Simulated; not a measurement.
# NH− (doublet): correlated methods under varied settings at distance N1–H2 = 2.755 Å, part 2 of 2

Gaussian basis; the settings change from run to run. Earlier steps stand in the parts before.

### Step 7. NEVPT2(3,10)/6-31++G**

in.yaml reads:

```yaml
crystal:
  periodic: [false, false, false]
  atoms:
    - {symbol: N, position_ang: [0.000000, 0.000000, 0.000000]}
    - {symbol: H, position_ang: [0.000000, 0.000000, 2.755000]}
basis:
  gaussian: {orbitals: "6-31++G**"}
total_charge: -1
magnetization: {spin_polarized: false, initial_magnetization: 1}
correlation: {method: sc_nevpt2, electrons: all, active_space: {window: {electrons: 3, orbitals: 10}}}
```

Run with:

```console
dft run in.yaml --threads 1 --pin off --events-out ev --progress --plain --max-ram 2393MiB
```

What it wrote:

```text
Functional definition: HF
  name "HF"
  cite "Fock, Z. Phys. 61, 126 (1930) doi:10.1007/BF01340294"
  parent pbe
  exchange = exact_x
  correlation = 0
228 factors; integrals over basis functions are off by at most 9.1e-4 eV
mean field evaluation 1: about -1481.7782 eV, gradient 4.1e1 eV
mean field evaluation 2: about -1481.7792 eV, gradient 4.1e1 eV
mean field evaluation 4: about -1487.3860 eV, gradient 1.7e1 eV
mean field evaluation 8: about -1489.0686 eV, gradient 3.8e-1 eV
mean field evaluation 16: about -1481.7782 eV, gradient 4.1e1 eV
mean field evaluation 32: about -1489.0619 eV, gradient 1.3e-6 eV
mean field evaluation 64: about -1489.3162 eV, gradient 2.9e-6 eV
mean field evaluation 96: about -1488.9203 eV, gradient 1.8e-4 eV
mean field evaluation 128: about -1489.9016 eV, gradient 2.3e-1 eV
mean field evaluation 160: about -1489.3163 eV, gradient 4.5e-3 eV
mean field evaluation 192: about -1489.0685 eV, gradient 9.7e-7 eV
mean field -1489.90331231 eV, -54.7529368346 hartree, gradient 4.1e-6 eV, S^2 0.750000; 18 other end points of the search recorded, 0 dependent functions left out
reference -1489.90331231 eV, -54.7529368346 hartree; 5, 4 occupied and 20, 21 virtual orbitals, 228 factors
state -1491.81010575 eV, -54.8230102011 hartree
state -1491.81010575 eV, -54.8230102011 hartree; corrected -1494.97577753 eV, -54.9393464933 hartree
Total energy: -1494.97577753 eV, -54.9393464933 hartree
```

Wall time 6.5 s (1 thread of Arm Neoverse V1, shared host).

From the report: 228 determinants; active occupations 1.35, 0.99, 0.65, 0.01, 0.00, 0.00, 0.00, 0.00, 0.00, 0.00.

### Step 8. HF/6-31++G**

Changes to in.yaml since step 7:

```diff
@@ -9,2 +9,4 @@
 magnetization: {spin_polarized: false, initial_magnetization: 1}
-correlation: {method: sc_nevpt2, electrons: all, active_space: {window: {electrons: 3, orbitals: 10}}}
+hamiltonian: {xc: hf}
+scf: {lower_state_search: full}
+output: {orbitals: {seedname: orbitals}}
```

Launched as before.

What it wrote:

```text
Functional definition: HF
  name "HF"
  cite "Fock, Z. Phys. 61, 126 (1930) doi:10.1007/BF01340294"
  parent pbe
  exchange = exact_x
  correlation = 0
228 factors; integrals over basis functions are off by at most 9.1e-4 eV
mean field evaluation 1: about -1481.7782 eV, gradient 4.1e1 eV
mean field evaluation 2: about -1481.7792 eV, gradient 4.1e1 eV
mean field evaluation 4: about -1487.3860 eV, gradient 1.7e1 eV
mean field evaluation 8: about -1489.0686 eV, gradient 3.8e-1 eV
mean field evaluation 16: about -1472.0472 eV, gradient 3.0e1 eV
mean field evaluation 32: about -1489.0614 eV, gradient 2.9e-1 eV
mean field evaluation 64: about -1487.8025 eV, gradient 1.5e1 eV
mean field evaluation 96: about -1489.5968 eV, gradient 9.2e-1 eV
mean field evaluation 128: about -1489.0569 eV, gradient 7.2e-1 eV
mean field evaluation 160: about -1489.0685 eV, gradient 2.2e-6 eV
mean field -1489.90331231 eV, -54.7529368346 hartree, gradient 4.1e-6 eV, S^2 0.750000; 9 other end points of the search recorded, 0 dependent functions left out
reference -1489.90331231 eV, -54.7529368346 hartree; 5, 4 occupied and 20, 21 virtual orbitals, 228 factors
Total energy: -1489.90331231 eV, -54.7529368346 hartree
```

Run time: 0.24 s. Hardware: 1 thread of Arm Neoverse V1, shared host.

### Step 9. HF/STO-3G

in.yaml reads:

```yaml
crystal:
  periodic: [false, false, false]
  atoms:
    - {symbol: N, position_ang: [0.000000, 0.000000, 0.000000]}
    - {symbol: H, position_ang: [0.000000, 0.000000, 2.755000]}
basis:
  gaussian: {orbitals: STO-3G}
total_charge: -1
magnetization: {spin_polarized: true, initial_magnetization: 1}
hamiltonian: {xc: hf}
output: {orbitals: {seedname: orbitals}}
```

Launched as before.

What it wrote:

```text
Functional definition: HF
  name "HF"
  cite "Fock, Z. Phys. 61, 126 (1930) doi:10.1007/BF01340294"
  parent pbe
  exchange = exact_x
  correlation = 0
71 factors; integrals over basis functions are off by at most 1.1e-5 eV
mean field evaluation 1: about -1462.0301 eV, gradient 2.9e0 eV
mean field evaluation 2: about -1462.0332 eV, gradient 2.9e0 eV
mean field evaluation 4: about -1462.8988 eV, gradient 1.9e0 eV
mean field evaluation 8: about -1462.9636 eV, gradient 2.1e0 eV
mean field evaluation 16: about -1464.5739 eV, gradient 1.5e-5 eV
mean field evaluation 32: about -1464.5657 eV, gradient 2.9e-1 eV
mean field evaluation 64: about -1463.3701 eV, gradient 3.1e-3 eV
mean field evaluation 96: about -1463.3386 eV, gradient 1.5e0 eV
mean field evaluation 128: about -1462.6961 eV, gradient 2.4e-3 eV
mean field -1464.82165846 eV, -53.8312030567 hartree, gradient 7.7e-6 eV, S^2 1.750000; 7 other end points of the search recorded, 0 dependent functions left out
reference -1464.82165846 eV, -53.8312030567 hartree; 5, 4 occupied and 1, 2 virtual orbitals, 71 factors
Total energy: -1464.82165846 eV, -53.8312030567 hartree
```

Wall time 0.09 s (1 thread of Arm Neoverse V1, shared host).

From the report: ⟨S²⟩ of the determinant 1.750 (pure doublet: 0.75). The determinant is far from a pure spin state, so its energy mixes those of several spin states (harmless only where they are near-degenerate, as at dissociation).

### Step 10. CCSD(T)/6-31++G**

in.yaml reads:

```yaml
crystal:
  periodic: [false, false, false]
  atoms:
    - {symbol: N, position_ang: [0.000000, 0.000000, 0.000000]}
    - {symbol: H, position_ang: [0.000000, 0.000000, 2.755000]}
basis:
  gaussian: {orbitals: "6-31++G**"}
total_charge: -1
magnetization: {spin_polarized: false, initial_magnetization: 1}
hamiltonian: {xc: {name: r2SCAN}}
correlation: {method: ccsd_t, electrons: outside_noble_gas}
```

The command is unchanged.

What it wrote:

```text
Functional definition: r2SCAN
  name "r2SCAN"
  cite "Furness, Kaplan, Ning, Perdew & Sun, J. Phys. Chem. Lett. 11, 8208 (2020) doi:10.1021/acs.jpclett.0c02405"
  cite "Furness, Kaplan, Ning, Perdew & Sun, J. Phys. Chem. Lett. 11, 9248 (2020) doi:10.1021/acs.jpclett.0c03077"
  parent r2scan
  parameter k0 = 0.174
  parameter k1 = 0.065
  parameter a1 = 4.9479
  exchange = r2scan_x(k0 = k0, k1 = k1, a1 = a1)
  correlation = r2scan_c
228 factors; integrals over basis functions are off by at most 9.1e-4 eV
mean field evaluation 1: about -1486.2604 eV, gradient 4.8e1 eV
mean field evaluation 2: about -1486.2590 eV, gradient 4.8e1 eV
mean field evaluation 4: about -1478.2300 eV, gradient 5.1e1 eV
mean field evaluation 8: about -1497.3816 eV, gradient 5.5e0 eV
mean field evaluation 16: about -1497.7590 eV, gradient 9.6e-5 eV
mean field evaluation 32: about -1495.7234 eV, gradient 1.1e-5 eV
mean field evaluation 64: about -1497.7552 eV, gradient 2.3e-1 eV
mean field evaluation 96: about -1497.4093 eV, gradient 2.4e0 eV
mean field evaluation 128: about -1479.6378 eV, gradient 2.9e1 eV
mean field evaluation 160: about -1497.6212 eV, gradient 1.7e0 eV
mean field -1497.75899232 eV, -55.0416277504 hartree, gradient 2.3e-6 eV, S^2 0.750000; 12 other end points of the search recorded, 0 dependent functions left out
mean field evaluation 192: about -1491.6492 eV, gradient 2.3e-4 eV
unrestricted determinant -1491.64915098 eV, -54.8170952225 hartree, S^2 1.8253
1 core orbitals not correlated: weight in the atoms' cores, before any rotation towards them, 1.000 or more for the frozen orbitals, at most 0.000 for the correlated occupied ones
reference -1488.93510829 eV, -54.7173559931 hartree; 4, 3 occupied and 20, 21 virtual orbitals, 228 factors
second order -5.01964973 eV of doubles, -0.67297631 eV of singles
cycle   1  -4.63139826 eV  change    7.6e-1 eV  update   2.7e-1
cycle   2  -5.34865769 eV  change   -7.2e-1 eV  update   1.8e-1
cycle   3  -5.62380843 eV  change   -2.8e-1 eV  update   6.4e-2
cycle   4  -5.66178932 eV  change   -3.8e-2 eV  update   4.6e-2
cycle   5  -5.74260415 eV  change   -8.1e-2 eV  update   3.7e-2
cycle   6  -5.85376116 eV  change   -1.1e-1 eV  update   2.9e-2
cycle   7  -5.85569221 eV  change   -1.9e-3 eV  update   2.4e-2
cycle   8  -6.01584787 eV  change   -1.6e-1 eV  update   2.1e-2
cycle   9  -6.00638879 eV  change    9.5e-3 eV  update   1.9e-2
cycle  10  -6.09280361 eV  change   -8.6e-2 eV  update   1.2e-2
cycle  11  -6.02865604 eV  change    6.4e-2 eV  update   1.1e-2
cycle  12  -5.97778850 eV  change    5.1e-2 eV  update   1.5e-2
cycle  13  -6.04456667 eV  change   -6.7e-2 eV  update   1.6e-2
cycle  14  -6.11109904 eV  change   -6.7e-2 eV  update   8.7e-3
cycle  15  -6.09645119 eV  change    1.5e-2 eV  update   1.5e-3
cycle  16  -6.13204522 eV  change   -3.6e-2 eV  update   2.2e-3
cycle  17  -6.11026261 eV  change    2.2e-2 eV  update   2.4e-3
cycle  18  -6.11634994 eV  change   -6.1e-3 eV  update   8.3e-4
cycle  19  -6.11592368 eV  change    4.3e-4 eV  update   1.8e-4
cycle  20  -6.11649336 eV  change   -5.7e-4 eV  update   1.4e-4
cycle  21  -6.11718483 eV  change   -6.9e-4 eV  update   5.2e-5
cycle  22  -6.11695447 eV  change    2.3e-4 eV  update   3.9e-5
cycle  23  -6.11687285 eV  change    8.2e-5 eV  update   1.0e-5
cycle  24  -6.11687084 eV  change    2.0e-6 eV  update   2.5e-6
perturbative correction -0.28653068 eV, -0.0105298081 hartree
WARN: these amplitudes may be one of several solutions (largest doubles amplitude 0.16, level shift 0.80 eV)
Total energy: -1495.33850981 eV, -54.9526766585 hartree
```

Wall time 4.3 s (1 thread of Arm Neoverse V1, shared host).

From the report: correlation -6.4034 eV; T1 0.216; largest double amplitude 0.16. The orbitals are Kohn-Sham ones, so correlation energy and T1 don't compare with those on Hartree-Fock orbitals. The report flags that the cluster equations may have other roots.

### Step 11. The runs in one table

Where basis and cores are those of an earlier FCI/6-31++G** run (-1495.4714 eV), and the state is the same kind, the miss against it is given. † marks a result that the program doubts.

| level | correlated | functions | energy (eV) | from FCI (meV) | time |
| --- | --- | --- | --- | --- | --- |
| NEVPT2(5,3)/6-31++G** (beside a point charge) † | all | 25 | -1491.1689 |  | 0.42 s |
| MP2 on UHF/6-31++G** | outside noble gas | 25 | -1494.7066 | 764.8 | 0.21 s |
| MP2 on ROHF/pcseg-2 | valence | 44 | -1494.3067 |  | 0.93 s |
| NEVPT4(SD)(3,2)/def2-mTZVP † | outside noble gas | 22 | -1494.2096 |  | 0.75 s |
| MP2 on ROHF/6-31++G** | valence | 25 | -1493.1946 | 2276.8 | 0.39 s |
| NEVPT2(3,10)/6-31++G** | all | 25 | -1494.9758 |  | 6.5 s |
| HF/6-31++G** |  | 25 | -1489.9033 | 5568.1 | 0.24 s |
| HF/STO-3G |  | 6 | -1464.8217 |  | 0.09 s |
| CCSD(T)/6-31++G** (on r2SCAN orbitals) † | outside noble gas | 25 | -1495.3385 | 132.9 | 4.3 s |

### Step 12. What came out

What follows sums up all 2 parts.

```
quantity                          value
    runs                              9
quickest              HF/STO-3G, 0.09 s
 slowest  NEVPT2(3,10)/6-31++G**, 6.5 s
```

What this shows: Total energies in different bases, with other cores or another treatment of relativity can't be set against each other. NEVPT2(3,10)/6-31++G** took 72 times as long as HF/STO-3G; the jobs differ in more than the method. Among the correlated runs with a miss given, it spans +133 to +2277 meV. Hartree-Fock, CASSCF and CASCI lack dynamic correlation by design. Cores frozen from Kohn-Sham orbitals shift the total energy.

The anion's highest level is positive in at least one run, so there the basis alone may hold the extra electron.
